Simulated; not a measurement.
Total density of states per atom from DFT-PBE with PAW potentials, in 0.25 eV bins, energy from the Fermi level:

| E (eV) | states/eV/atom |
|---|---|
| -7.60 | 0.00 |
| -7.35 | 0.36 |
| -7.10 | 3.46 |
| -6.85 | 5.28 |
| -6.60 | 2.45 |
| -6.35 | 2.88 |
| -6.10 | 5.17 |
| -5.85 | 0.40 |
| -5.60 | 0.00 |
| -5.35 | 0.00 |
| -5.10 | 0.00 |
| -4.85 | 0.00 |
| -4.60 | 0.00 |
| -4.35 | 0.00 |
| -4.10 | 0.00 |
| -3.85 | 0.07 |
| -3.60 | 1.19 |
| -3.35 | 1.69 |
| -3.10 | 0.72 |
| -2.85 | 0.20 |
| -2.60 | 0.37 |
| -2.35 | 0.51 |
| -2.10 | 0.61 |
| -1.85 | 0.74 |
| -1.60 | 0.89 |
| -1.35 | 1.05 |
| -1.10 | 0.99 |
| -0.85 | 0.85 |
| -0.60 | 0.82 |
| -0.35 | 0.81 |
| -0.10 | 0.49 |
| 0.15 | 0.01 |
| 0.40 | 0.01 |
| 0.65 | 0.01 |
| 0.90 | 0.02 |
| 1.15 | 0.02 |
| 1.40 | 0.03 |
| 1.65 | 0.03 |
| 1.90 | 0.04 |
| 2.15 | 0.05 |
| 2.40 | 0.06 |
| 2.65 | 0.07 |
| 2.90 | 0.08 |
| 3.15 | 0.10 |
| 3.40 | 0.12 |
| 3.65 | 0.14 |
| 3.90 | 0.23 |
| 4.15 | 0.34 |
| 4.40 | 0.36 |
| 4.65 | 0.37 |

Question: Pick the material that matches.
(A) ZrN, rock salt
(B) CdO, rock salt
(C) SnTe, rock salt
(D) EuO, rock salt

Answer: B, CdO, rock salt. Within 0.5 eV of the Fermi level: O 2p 86 %, Cd 4d 11 %. Projections are on Löwdin-orthogonalised atomic valence shells; empty p or d shells of many metals are not among them.

Space group Fm-3m (rock salt). The PBE relaxation kept the symmetry of its start. The measured gap is 0.84 eV (lower of two indirect gaps; 0 K or low temperature; 100 K; as given in E. Menéndez-Proupin, G. Gutiérrez, E. Palmero et al., Physical Review B (2004), arXiv:cond-mat/0405700), which this level misses. Spin–orbit coupling is left out wherever it is not named.

Potentials: the later of the program's two PAW sets.
